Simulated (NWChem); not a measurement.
# C2H6S (dimethyl sulfide): SVWN5/cc-pVDZ

We compute energy and gradient of C2H6S (dimethyl sulfide). 

Program for the calculation: NWChem 7.3.0.

### 1 The structure to begin with

C2H6S: 9 atoms, total charge 0, spin state singlet. SMILES: `CSC`. The coordinates come from a PBE0-D4/def2-TZVP relaxation.

Bond lengths: C1–S2 1.795 Å, S2–C3 1.795 Å, C1–H4 1.092 Å, C1–H5 1.090 Å, C1–H6 1.092 Å, C3–H7 1.092 Å, C3–H8 1.090 Å, C3–H9 1.092 Å. Some angles: C1–S2–C3 99.4°, S2–C1–H4 111.2°, S2–C1–H5 107.2°, S2–C1–H6 111.2°, S2–C3–H7 111.2°, S2–C3–H8 107.2°, S2–C3–H9 111.2°, H4–C1–H5 108.7°, H4–C1–H6 109.7°, H5–C1–H6 108.7°.

### 2 Energy and forces at SVWN5/cc-pVDZ

work.nw reads:

```
start work
title "C2H6S"
memory stack 880 mb heap 220 mb global 1100 mb

geometry units angstroms noautosym nocenter noautoz
C     -0.474900     1.046900    -0.732500
S      0.826500    -0.185400    -0.836000
C      0.522600    -1.063400     0.700100
H     -1.461300     0.579200    -0.706700
H     -0.404700     1.666000    -1.627400
H     -0.347400     1.684100     0.145100
H     -0.474300    -1.508800     0.710500
H      1.262800    -1.861300     0.767400
H      0.639300    -0.403800     1.562500
end

basis spherical bse
* library cc-pVDZ
end

dft
xc slater vwn_5
grid xfine
convergence energy 1e-08
maxiter 100
mulliken
noprint "final vectors analysis"
end

task dft gradient
```

Run with:

```console
$ nwchem work.nw > work.out
```

Q: Predict the results. Wanted: total energy; dipole moment; largest force on an atom.

**Answer.** As computed:

Level: SVWN5/cc-pVDZ.

| quantity | value |
| --- | --- |
| total energy | -475.86110 Eh |
| dipole moment | 1.50 D |
| largest force on an atom | 0.681 eV/Å |

What this shows: The largest force is 0.68 eV/Å: the shape isn't a stationary point for this species at this level. Experiment gives 1.50 D for the dipole moment (NIST CCCBDB), so the computed value is within 0.01 D.

**Sources of the measured values.**

From NIST CCCBDB, for the gas: dipole moment 1.5 D.

Timing: the NWChem run behind this (9 atoms in its input) took 50 s (wall time) on one thread of Intel Xeon Platinum 8175M (Skylake/Cascade Lake). The host was shared with other jobs, which can slow a run.
